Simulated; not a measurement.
# SiNH2 (quartet): PBE, BLYP, r2SCAN, B97M-V, PBE0, B3LYP over vertical spin and charge gaps, def2-QZVPP

How well do these functionals follow the top wave-function level for SiNH2 (quartet) over vertical spin and charge gaps?

Computed with an electronic-structure code, Gaussian basis. Level: def2-QZVPP, all electrons in the functionals.

To be run: PBE, BLYP, r2SCAN, B97M-V, PBE0, B3LYP, at charge 0, quartet; charge 0, doublet; charge 0, sextet; charge 1, triplet; charge 1, quintet.

## (1) What is computed

The geometry is a PBE0/def2-TZVP stationary point (not a proven minimum).

4 atoms, charge 0, spin multiplicity 4.

Atoms are counted from 1 here; the program's logs count them from 0.

Bond lengths: Si1–N2 1.849 Å, Si1–H3 1.470 Å, Si1–H4 1.470 Å. Angles: N2–Si1–H3 117.7°, N2–Si1–H4 117.7°, H3–Si1–H4 124.6°.

No dispersion term is added; B97M-V holds VV10 nonlocal correlation. B3LYP takes the VWN-RPA correlation.

The geometry shown and the zero of energy belong to the point charge 0, quartet. The yardstick, UCCSD(T), and other wave-function levels (R restricted, U unrestricted, valence and pair active spaces) come from earlier runs.

## (2) PBE, charge 0, quartet

Input file in.yaml:

```yaml
crystal:
  periodic: [false, false, false]
  atoms:
    - {symbol: Si, position_ang: [0.000000, 0.000000, 0.555774]}
    - {symbol: N, position_ang: [0.000000, 0.000000, -1.292740]}
    - {symbol: H, position_ang: [0.000000, 1.301958, 1.239079]}
    - {symbol: H, position_ang: [0.000000, -1.301958, 1.239079]}
basis:
  gaussian: {orbitals: "def2-QZVPP.json"}
magnetization: {spin_polarized: true, initial_magnetization: 3}
hamiltonian: {xc: {name: PBE}}
output: {orbitals: {seedname: orbitals}}
```

Command:

```sh
$ dft run in.yaml --threads 1 --pin off --events-out ev --progress --plain --max-ram 2393MiB
```

Standard output:

```text
Functional definition: PBE
  name "PBE"
  cite "Perdew, Burke & Ernzerhof, Phys. Rev. Lett. 77, 3865 (1996) doi:10.1103/PhysRevLett.77.3865"
  parent pbe
  parameter kappa = 0.804
  parameter beta = 0.06672455060314922
  exchange = pbe_x(kappa = kappa, mu = beta*pi^2/3)
  correlation = pbe_c(beta = beta)
656 factors; their error is unknown
mean field evaluation 1: about -9388.0545 eV, gradient 1.9e1 eV
mean field evaluation 2: about -9385.7864 eV, gradient 2.8e1 eV
mean field evaluation 4: about -9389.8696 eV, gradient 1.1e0 eV
mean field evaluation 8: about -9389.8734 eV, gradient 1.8e-2 eV
mean field -9389.87336233 eV, -345.0714813809 hartree, gradient 3.2e-5 eV, S^2 3.759321; 0 other end points of the search recorded, 0 dependent functions left out
reference -9389.87340769 eV, -345.0714830478 hartree; 13, 10 occupied and 174, 177 virtual orbitals, 656 factors
Total energy: -9389.87340769 eV, -345.0714830478 hartree
```

Wall time 3.2 s (1 thread of Arm Neoverse V2, shared host).

From the report: ⟨S²⟩ of the determinant 3.759 (pure quartet: 3.75).

## (3) PBE, charge 0, doublet

Edit in.yaml of step 2 so:

```diff
@@ -9,3 +9,3 @@
   gaussian: {orbitals: "def2-QZVPP.json"}
-magnetization: {spin_polarized: true, initial_magnetization: 3}
+magnetization: {spin_polarized: true, initial_magnetization: 1}
 hamiltonian: {xc: {name: PBE}}
```

Same command.

Standard output, shortened:

```text
Functional definition: PBE
  name "PBE"
  cite "Perdew, Burke & Ernzerhof, Phys. Rev. Lett. 77, 3865 (1996) doi:10.1103/PhysRevLett.77.3865"
  parent pbe
[...]
656 factors; their error is unknown
[...]
mean field -9391.70181261 eV, -345.1386756892 hartree, gradient 2.4e-5 eV, S^2 0.820930; 6 other end points of the search recorded, 0 dependent functions left out
reference -9391.70185248 eV, -345.1386771545 hartree; 12, 11 occupied and 175, 176 virtual orbitals, 656 factors
Total energy: -9391.70185248 eV, -345.1386771545 hartree
```

It took 9.5 s on 1 thread of Arm Neoverse V2, shared host; peak memory 0.29 GiB.

From the report: ⟨S²⟩ of the determinant 0.821 (pure doublet: 0.75).

From charge 0, quartet: -1.828 eV.

## (4) PBE, charge 0, sextet

Edit in.yaml of step 3 so:

```diff
@@ -9,3 +9,3 @@
   gaussian: {orbitals: "def2-QZVPP.json"}
-magnetization: {spin_polarized: true, initial_magnetization: 1}
+magnetization: {spin_polarized: true, initial_magnetization: 5}
 hamiltonian: {xc: {name: PBE}}
```

Same command.

Standard output, shortened:

```text
Functional definition: PBE
  name "PBE"
  cite "Perdew, Burke & Ernzerhof, Phys. Rev. Lett. 77, 3865 (1996) doi:10.1103/PhysRevLett.77.3865"
  parent pbe
[...]
656 factors; their error is unknown
[...]
mean field -9383.97714350 eV, -344.8547993356 hartree, gradient 2.8e-5 eV, S^2 8.755766; 6 other end points of the search recorded, 0 dependent functions left out
reference -9383.97718919 eV, -344.8548010147 hartree; 14, 9 occupied and 173, 178 virtual orbitals, 656 factors
Total energy: -9383.97718919 eV, -344.8548010147 hartree
```

It took 12 s on 1 thread of Arm Neoverse V2, shared host; peak memory 0.32 GiB.

From the report: ⟨S²⟩ of the determinant 8.756 (pure sextet: 8.75).

From charge 0, quartet: +5.896 eV.

## (5) PBE, charge 1, triplet

Edit in.yaml of step 4 so:

```diff
@@ -9,3 +9,4 @@
   gaussian: {orbitals: "def2-QZVPP.json"}
-magnetization: {spin_polarized: true, initial_magnetization: 5}
+total_charge: 1
+magnetization: {spin_polarized: true, initial_magnetization: 2}
 hamiltonian: {xc: {name: PBE}}
```

Launched as before.

Standard output, shortened:

```text
Functional definition: PBE
  name "PBE"
  cite "Perdew, Burke & Ernzerhof, Phys. Rev. Lett. 77, 3865 (1996) doi:10.1103/PhysRevLett.77.3865"
  parent pbe
[...]
656 factors; their error is unknown
[...]
mean field -9382.28728795 eV, -344.7926982894 hartree, gradient 6.1e-5 eV, S^2 2.004160; 4 other end points of the search recorded, 0 dependent functions left out
reference -9382.28732468 eV, -344.7926996392 hartree; 12, 10 occupied and 175, 177 virtual orbitals, 656 factors
Total energy: -9382.28732468 eV, -344.7926996392 hartree
```

Run time: 8 s. Hardware: 1 thread of Arm Neoverse V2, shared host; peak memory 0.29 GiB.

From the report: ⟨S²⟩ of the determinant 2.004 (pure triplet: 2.00).

From charge 0, quartet: +7.586 eV.

## (6) PBE, charge 1, quintet

Edit in.yaml of step 5 so:

```diff
@@ -10,3 +10,3 @@
 total_charge: 1
-magnetization: {spin_polarized: true, initial_magnetization: 2}
+magnetization: {spin_polarized: true, initial_magnetization: 4}
 hamiltonian: {xc: {name: PBE}}
```

The command is unchanged.

Standard output, shortened:

```text
Functional definition: PBE
  name "PBE"
  cite "Perdew, Burke & Ernzerhof, Phys. Rev. Lett. 77, 3865 (1996) doi:10.1103/PhysRevLett.77.3865"
  parent pbe
[...]
656 factors; their error is unknown
[...]
mean field -9378.45080407 eV, -344.6517101072 hartree, gradient 1.4e-5 eV, S^2 6.005822; 4 other end points of the search recorded, 0 dependent functions left out
reference -9378.45085071 eV, -344.6517118212 hartree; 13, 9 occupied and 174, 178 virtual orbitals, 656 factors
Total energy: -9378.45085071 eV, -344.6517118212 hartree
```

Wall time 9 s (1 thread of Arm Neoverse V2, shared host); peak memory 0.29 GiB.

From the report: ⟨S²⟩ of the determinant 6.006 (pure quintet: 6.00).

From charge 0, quartet: +11.423 eV.

## (7) BLYP, charge 0, quartet

Edit in.yaml of step 6 so:

```diff
@@ -9,5 +9,3 @@
   gaussian: {orbitals: "def2-QZVPP.json"}
-total_charge: 1
-magnetization: {spin_polarized: true, initial_magnetization: 4}
-hamiltonian: {xc: {name: PBE}}
-output: {orbitals: {seedname: orbitals}}
+magnetization: {spin_polarized: true, initial_magnetization: 3}
+hamiltonian: {xc: {name: BLYP}}
```

The command is unchanged.

Standard output, shortened:

```text
Functional definition: BLYP
  name "BLYP"
  cite "Becke, Phys. Rev. A 38, 3098 (1988) doi:10.1103/PhysRevA.38.3098"
  cite "Lee, Yang & Parr, Phys. Rev. B 37, 785 (1988) doi:10.1103/PhysRevB.37.785"
[...]
656 factors; their error is unknown
[...]
mean field -9395.46874524 eV, -345.2771079102 hartree, gradient 6.1e-6 eV, S^2 3.757777; 0 other end points of the search recorded, 0 dependent functions left out
reference -9395.46905471 eV, -345.2771192828 hartree; 13, 10 occupied and 174, 177 virtual orbitals, 656 factors
Total energy: -9395.46905471 eV, -345.2771192828 hartree
```

It took 3.3 s on 1 thread of Arm Neoverse V2, shared host.

From the report: ⟨S²⟩ of the determinant 3.758 (pure quartet: 3.75).

## (8) BLYP, charge 0, doublet

Edit in.yaml of step 7 so:

```diff
@@ -9,3 +9,3 @@
   gaussian: {orbitals: "def2-QZVPP.json"}
-magnetization: {spin_polarized: true, initial_magnetization: 3}
+magnetization: {spin_polarized: true, initial_magnetization: 1}
 hamiltonian: {xc: {name: BLYP}}
```

The command is unchanged.

Standard output, shortened:

```text
Functional definition: BLYP
  name "BLYP"
  cite "Becke, Phys. Rev. A 38, 3098 (1988) doi:10.1103/PhysRevA.38.3098"
  cite "Lee, Yang & Parr, Phys. Rev. B 37, 785 (1988) doi:10.1103/PhysRevB.37.785"
[...]
656 factors; their error is unknown
[...]
mean field -9397.42943781 eV, -345.3491620329 hartree, gradient 3.3e-5 eV, S^2 0.800285; 6 other end points of the search recorded, 0 dependent functions left out
reference -9397.42972982 eV, -345.3491727644 hartree; 12, 11 occupied and 175, 176 virtual orbitals, 656 factors
Total energy: -9397.42972982 eV, -345.3491727644 hartree
```

Run time: 9.5 s. Hardware: 1 thread of Arm Neoverse V2, shared host; peak memory 0.29 GiB.

From the report: ⟨S²⟩ of the determinant 0.800 (pure doublet: 0.75).

From charge 0, quartet: -1.961 eV.

## (9) BLYP, charge 0, sextet

Edit in.yaml of step 8 so:

```diff
@@ -9,3 +9,3 @@
   gaussian: {orbitals: "def2-QZVPP.json"}
-magnetization: {spin_polarized: true, initial_magnetization: 1}
+magnetization: {spin_polarized: true, initial_magnetization: 5}
 hamiltonian: {xc: {name: BLYP}}
```

Launched as before.

Standard output, shortened:

```text
Functional definition: BLYP
  name "BLYP"
  cite "Becke, Phys. Rev. A 38, 3098 (1988) doi:10.1103/PhysRevA.38.3098"
  cite "Lee, Yang & Parr, Phys. Rev. B 37, 785 (1988) doi:10.1103/PhysRevB.37.785"
[...]
656 factors; their error is unknown
[...]
mean field -9389.45514666 eV, -345.0561122383 hartree, gradient 1.8e-5 eV, S^2 8.756514; 6 other end points of the search recorded, 0 dependent functions left out
reference -9389.45545004 eV, -345.0561233876 hartree; 14, 9 occupied and 173, 178 virtual orbitals, 656 factors
Total energy: -9389.45545004 eV, -345.0561233876 hartree
```

It took 13 s on 1 thread of Arm Neoverse V2, shared host; peak memory 0.31 GiB.

From the report: ⟨S²⟩ of the determinant 8.757 (pure sextet: 8.75).

From charge 0, quartet: +6.014 eV.

## (10) BLYP, charge 1, triplet

Edit in.yaml of step 9 so:

```diff
@@ -9,3 +9,4 @@
   gaussian: {orbitals: "def2-QZVPP.json"}
-magnetization: {spin_polarized: true, initial_magnetization: 5}
+total_charge: 1
+magnetization: {spin_polarized: true, initial_magnetization: 2}
 hamiltonian: {xc: {name: BLYP}}
```

Launched as before.

Standard output, shortened:

```text
Functional definition: BLYP
  name "BLYP"
  cite "Becke, Phys. Rev. A 38, 3098 (1988) doi:10.1103/PhysRevA.38.3098"
  cite "Lee, Yang & Parr, Phys. Rev. B 37, 785 (1988) doi:10.1103/PhysRevB.37.785"
[...]
656 factors; their error is unknown
[...]
mean field -9388.11197003 eV, -345.0067514076 hartree, gradient 8.1e-6 eV, S^2 2.004020; 4 other end points of the search recorded, 0 dependent functions left out
reference -9388.11224928 eV, -345.0067616701 hartree; 12, 10 occupied and 175, 177 virtual orbitals, 656 factors
Total energy: -9388.11224928 eV, -345.0067616701 hartree
```

It took 9 s on 1 thread of Arm Neoverse V2, shared host; peak memory 0.29 GiB.

From the report: ⟨S²⟩ of the determinant 2.004 (pure triplet: 2.00).

From charge 0, quartet: +7.357 eV.

## (11) BLYP, charge 1, quintet

Edit in.yaml of step 10 so:

```diff
@@ -10,3 +10,3 @@
 total_charge: 1
-magnetization: {spin_polarized: true, initial_magnetization: 2}
+magnetization: {spin_polarized: true, initial_magnetization: 4}
 hamiltonian: {xc: {name: BLYP}}
```

Same command.

Standard output, shortened:

```text
Functional definition: BLYP
  name "BLYP"
  cite "Becke, Phys. Rev. A 38, 3098 (1988) doi:10.1103/PhysRevA.38.3098"
  cite "Lee, Yang & Parr, Phys. Rev. B 37, 785 (1988) doi:10.1103/PhysRevB.37.785"
[...]
656 factors; their error is unknown
[...]
mean field -9384.08709987 eV, -344.8588401574 hartree, gradient 1.6e-5 eV, S^2 6.005464; 7 other end points of the search recorded, 0 dependent functions left out
reference -9384.08739650 eV, -344.8588510586 hartree; 13, 9 occupied and 174, 178 virtual orbitals, 656 factors
Total energy: -9384.08739650 eV, -344.8588510586 hartree
```

Wall time 15 s (1 thread of Arm Neoverse V2, shared host); peak memory 0.3 GiB.

From the report: ⟨S²⟩ of the determinant 6.005 (pure quintet: 6.00).

From charge 0, quartet: +11.382 eV.

## (12) r2SCAN, charge 0, quartet

Edit in.yaml of step 11 so:

```diff
@@ -9,4 +9,3 @@
   gaussian: {orbitals: "def2-QZVPP.json"}
-total_charge: 1
-magnetization: {spin_polarized: true, initial_magnetization: 4}
-hamiltonian: {xc: {name: BLYP}}
+magnetization: {spin_polarized: true, initial_magnetization: 3}
+hamiltonian: {xc: {name: r2SCAN}}
```

Launched as before.

Standard output, shortened:

```text
Functional definition: r2SCAN
  name "r2SCAN"
  cite "Furness, Kaplan, Ning, Perdew & Sun, J. Phys. Chem. Lett. 11, 8208 (2020) doi:10.1021/acs.jpclett.0c02405"
  cite "Furness, Kaplan, Ning, Perdew & Sun, J. Phys. Chem. Lett. 11, 9248 (2020) doi:10.1021/acs.jpclett.0c03077"
  parent r2scan
[...]
656 factors; their error is unknown
[...]
mean field -9394.36329054 eV, -345.2364831991 hartree, gradient 3.3e-5 eV, S^2 3.768746; 0 other end points of the search recorded, 0 dependent functions left out
reference -9394.36330812 eV, -345.2364838451 hartree; 13, 10 occupied and 174, 177 virtual orbitals, 656 factors
Total energy: -9394.36330812 eV, -345.2364838451 hartree
```

It took 8 s on 1 thread of Arm Neoverse V2, shared host.

From the report: ⟨S²⟩ of the determinant 3.769 (pure quartet: 3.75).

## (13) r2SCAN, charge 0, doublet

Edit in.yaml of step 12 so:

```diff
@@ -9,3 +9,3 @@
   gaussian: {orbitals: "def2-QZVPP.json"}
-magnetization: {spin_polarized: true, initial_magnetization: 3}
+magnetization: {spin_polarized: true, initial_magnetization: 1}
 hamiltonian: {xc: {name: r2SCAN}}
```

Launched as before.

Standard output, shortened:

```text
Functional definition: r2SCAN
  name "r2SCAN"
  cite "Furness, Kaplan, Ning, Perdew & Sun, J. Phys. Chem. Lett. 11, 8208 (2020) doi:10.1021/acs.jpclett.0c02405"
  cite "Furness, Kaplan, Ning, Perdew & Sun, J. Phys. Chem. Lett. 11, 9248 (2020) doi:10.1021/acs.jpclett.0c03077"
  parent r2scan
[...]
656 factors; their error is unknown
[...]
mean field -9395.94291510 eV, -345.2945333311 hartree, gradient 3.3e-5 eV, S^2 0.995521; 2 other end points of the search recorded, 0 dependent functions left out
reference -9395.94293171 eV, -345.2945339416 hartree; 12, 11 occupied and 175, 176 virtual orbitals, 656 factors
Total energy: -9395.94293171 eV, -345.2945339416 hartree
```

Run time: 12 s. Hardware: 1 thread of Arm Neoverse V2, shared host; peak memory 0.31 GiB.

From the report: ⟨S²⟩ of the determinant 0.996 (pure doublet: 0.75).

From charge 0, quartet: -1.580 eV.

## (14) r2SCAN, charge 0, sextet

Edit in.yaml of step 13 so:

```diff
@@ -9,3 +9,3 @@
   gaussian: {orbitals: "def2-QZVPP.json"}
-magnetization: {spin_polarized: true, initial_magnetization: 1}
+magnetization: {spin_polarized: true, initial_magnetization: 5}
 hamiltonian: {xc: {name: r2SCAN}}
```

Launched as before.

Standard output, shortened:

```text
Functional definition: r2SCAN
  name "r2SCAN"
  cite "Furness, Kaplan, Ning, Perdew & Sun, J. Phys. Chem. Lett. 11, 8208 (2020) doi:10.1021/acs.jpclett.0c02405"
  cite "Furness, Kaplan, Ning, Perdew & Sun, J. Phys. Chem. Lett. 11, 9248 (2020) doi:10.1021/acs.jpclett.0c03077"
  parent r2scan
[...]
656 factors; their error is unknown
[...]
mean field -9388.57173834 eV, -345.0236475816 hartree, gradient 3.0e-5 eV, S^2 8.762405; 3 other end points of the search recorded, 0 dependent functions left out
reference -9388.57175611 eV, -345.0236482346 hartree; 14, 9 occupied and 173, 178 virtual orbitals, 656 factors
Total energy: -9388.57175611 eV, -345.0236482346 hartree
```

Run time: 17 s. Hardware: 1 thread of Arm Neoverse V2, shared host; peak memory 0.33 GiB.

From the report: ⟨S²⟩ of the determinant 8.762 (pure sextet: 8.75).

From charge 0, quartet: +5.792 eV.

## (15) r2SCAN, charge 1, triplet

Edit in.yaml of step 14 so:

```diff
@@ -9,3 +9,4 @@
   gaussian: {orbitals: "def2-QZVPP.json"}
-magnetization: {spin_polarized: true, initial_magnetization: 5}
+total_charge: 1
+magnetization: {spin_polarized: true, initial_magnetization: 2}
 hamiltonian: {xc: {name: r2SCAN}}
```

The command is unchanged.

Standard output, shortened:

```text
Functional definition: r2SCAN
  name "r2SCAN"
  cite "Furness, Kaplan, Ning, Perdew & Sun, J. Phys. Chem. Lett. 11, 8208 (2020) doi:10.1021/acs.jpclett.0c02405"
  cite "Furness, Kaplan, Ning, Perdew & Sun, J. Phys. Chem. Lett. 11, 9248 (2020) doi:10.1021/acs.jpclett.0c03077"
  parent r2scan
[...]
656 factors; their error is unknown
[...]
mean field -9386.62392440 eV, -344.9520667393 hartree, gradient 6.6e-5 eV, S^2 2.007655; 1 other end points of the search recorded, 0 dependent functions left out
reference -9386.62393709 eV, -344.9520672058 hartree; 12, 10 occupied and 175, 177 virtual orbitals, 656 factors
Total energy: -9386.62393709 eV, -344.9520672058 hartree
```

It took 9 s on 1 thread of Arm Neoverse V2, shared host.

From the report: ⟨S²⟩ of the determinant 2.008 (pure triplet: 2.00).

From charge 0, quartet: +7.739 eV.

## (16) r2SCAN, charge 1, quintet

Edit in.yaml of step 15 so:

```diff
@@ -10,3 +10,3 @@
 total_charge: 1
-magnetization: {spin_polarized: true, initial_magnetization: 2}
+magnetization: {spin_polarized: true, initial_magnetization: 4}
 hamiltonian: {xc: {name: r2SCAN}}
```

Same command.

Standard output, shortened:

```text
Functional definition: r2SCAN
  name "r2SCAN"
  cite "Furness, Kaplan, Ning, Perdew & Sun, J. Phys. Chem. Lett. 11, 8208 (2020) doi:10.1021/acs.jpclett.0c02405"
  cite "Furness, Kaplan, Ning, Perdew & Sun, J. Phys. Chem. Lett. 11, 9248 (2020) doi:10.1021/acs.jpclett.0c03077"
  parent r2scan
[...]
656 factors; their error is unknown
[...]
mean field -9383.07370093 eV, -344.8215984335 hartree, gradient 2.8e-5 eV, S^2 6.012830; 3 other end points of the search recorded, 0 dependent functions left out
reference -9383.07371820 eV, -344.8215990682 hartree; 13, 9 occupied and 174, 178 virtual orbitals, 656 factors
Total energy: -9383.07371820 eV, -344.8215990682 hartree
```

Wall time 18 s (1 thread of Arm Neoverse V2, shared host); peak memory 0.33 GiB.

From the report: ⟨S²⟩ of the determinant 6.013 (pure quintet: 6.00).

From charge 0, quartet: +11.290 eV.

## (17) B97M-V, charge 0, quartet

Edit in.yaml of step 16 so:

```diff
@@ -9,4 +9,3 @@
   gaussian: {orbitals: "def2-QZVPP.json"}
-total_charge: 1
-magnetization: {spin_polarized: true, initial_magnetization: 4}
-hamiltonian: {xc: {name: r2SCAN}}
+magnetization: {spin_polarized: true, initial_magnetization: 3}
+hamiltonian: {xc: {name: B97M-V}}
```

Launched as before.

Standard output, shortened:

```text
Functional definition: B97M-V
  name "B97M-V"
  cite "Mardirossian & Head-Gordon, J. Chem. Phys. 142, 074111 (2015) doi:10.1063/1.4907719"
  cite "Becke, J. Chem. Phys. 107, 8554 (1997) doi:10.1063/1.475007"
  cite "Vydrov & Van Voorhis, J. Chem. Phys. 133, 244103 (2010) doi:10.1063/1.3521275"
  # Of w^i u^j: cxij and so on, Table III.
[...]
  gx(w, u) = cx00 + cx01*u + cx02*u^2 + (cx10 + cx11*u)*w
[...]
  gos(w, u) = cos00 + cos01*u + cos03*u^3 + cos10*w + cos32*w^3*u^2
[...]
      + integral(e_c_pw_mod_opposite_spin*gos(b97_w_opposite, b97_u_opposite)) + vv10(b, c)
656 factors; their error is unknown
[...]
mean field -9393.44950644 eV, -345.2029022528 hartree, gradient 8.9e-5 eV, S^2 3.764693; 0 other end points of the search recorded, 0 dependent functions left out
reference -9393.44957075 eV, -345.2029046163 hartree; 13, 10 occupied and 174, 177 virtual orbitals, 656 factors
Total energy: -9393.44957075 eV, -345.2029046163 hartree
```

Wall time 14 s (1 thread of Arm Neoverse V2, shared host); peak memory 0.27 GiB.

From the report: ⟨S²⟩ of the determinant 3.765 (pure quartet: 3.75).

## (18) B97M-V, charge 0, doublet

Edit in.yaml of step 17 so:

```diff
@@ -9,3 +9,3 @@
   gaussian: {orbitals: "def2-QZVPP.json"}
-magnetization: {spin_polarized: true, initial_magnetization: 3}
+magnetization: {spin_polarized: true, initial_magnetization: 1}
 hamiltonian: {xc: {name: B97M-V}}
```

Launched as before.

Standard output, shortened:

```text
Functional definition: B97M-V
  name "B97M-V"
  cite "Mardirossian & Head-Gordon, J. Chem. Phys. 142, 074111 (2015) doi:10.1063/1.4907719"
  cite "Becke, J. Chem. Phys. 107, 8554 (1997) doi:10.1063/1.475007"
  cite "Vydrov & Van Voorhis, J. Chem. Phys. 133, 244103 (2010) doi:10.1063/1.3521275"
  # Of w^i u^j: cxij and so on, Table III.
[...]
  gx(w, u) = cx00 + cx01*u + cx02*u^2 + (cx10 + cx11*u)*w
[...]
  gos(w, u) = cos00 + cos01*u + cos03*u^3 + cos10*w + cos32*w^3*u^2
[...]
      + integral(e_c_pw_mod_opposite_spin*gos(b97_w_opposite, b97_u_opposite)) + vv10(b, c)
656 factors; their error is unknown
[...]
mean field -9395.13304515 eV, -345.2647711594 hartree, gradient 1.7e-5 eV, S^2 0.927627; 3 other end points of the search recorded, 0 dependent functions left out
reference -9395.13310531 eV, -345.2647733701 hartree; 12, 11 occupied and 175, 176 virtual orbitals, 656 factors
Total energy: -9395.13310531 eV, -345.2647733701 hartree
```

It took 18 s on 1 thread of Arm Neoverse V2, shared host; peak memory 0.36 GiB.

From the report: ⟨S²⟩ of the determinant 0.928 (pure doublet: 0.75).

From charge 0, quartet: -1.684 eV.

(Continued in part 2 of 2.)
